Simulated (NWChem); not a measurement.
# OF2 (oxygen difluoride): PBE/cc-pVTZ

We compute energy and forces of OF2 (oxygen difluoride). 

The results are computed with NWChem 7.3.0.

2 further runs of the same task are left out: 2 set aside as unsound or not needed. Runs told in other sessions of the task aren't counted.

**1. Starting point**

OF2: 3 atoms, total charge 0, spin state singlet. As SMILES, `FOF`. Geometry: relaxed at PBE0-D4/def2-TZVP.

Bond lengths: F1–O2 1.381 Å, O2–F3 1.381 Å. Angles: F1–O2–F3 103.9°.

**2. Energy and forces at PBE/cc-pVTZ**

calc.nw

```
start calc
memory total 2200 mb
geometry units au noautosym nocenter noautoz
  F   1.80145702 -0.64243129  0.92269657
  O   0.00098266  1.06563546  0.11723861
  F  -1.80243967 -0.42322306 -1.03993518
end
basis spherical bse
  * library cc-pVTZ
end
dft
  xc xpbe96 cpbe96
  grid fine
  convergence energy 1e-08
  maxiter 100
  mulliken
  print medium
end
task dft gradient
```

Started as:

```sh
$ nwchem calc.nw > calc.out
```

Q: Predict the results. Wanted: total energy; dipole moment; HOMO energy; LUMO energy; HOMO–LUMO gap; largest force on an atom.

**Answer.** As computed:

Level: PBE/cc-pVTZ.

```
                quantity          value
            total energy  -274.52539 Eh
           dipole moment         0.20 D
             HOMO energy       -7.21 eV
             LUMO energy       -3.36 eV
           HOMO–LUMO gap        3.84 eV
largest force on an atom     1.622 eV/Å
```

What this shows: The run may have ended on a state above the lowest. The largest force is 1.62 eV/Å: the shape isn't a stationary point for this species at this level. The SCF solution is unstable: a lower one exists. Mulliken charges run from -0.06 on F1 to +0.11 on O2; they depend strongly on the basis. The measured dipole moment is 0.30 D (NIST CCCBDB); the computed value is 0.10 D (32 %) too low.

**Sources of the measured values.**

NIST CCCBDB quotes, for the gas: dipole moment 0.3 D.

Cost: the NWChem run behind this (3 atoms in its input) needed 17 s of wall time on one thread of Intel Xeon at 2.6 GHz (Ice Lake). The host was shared with other jobs.
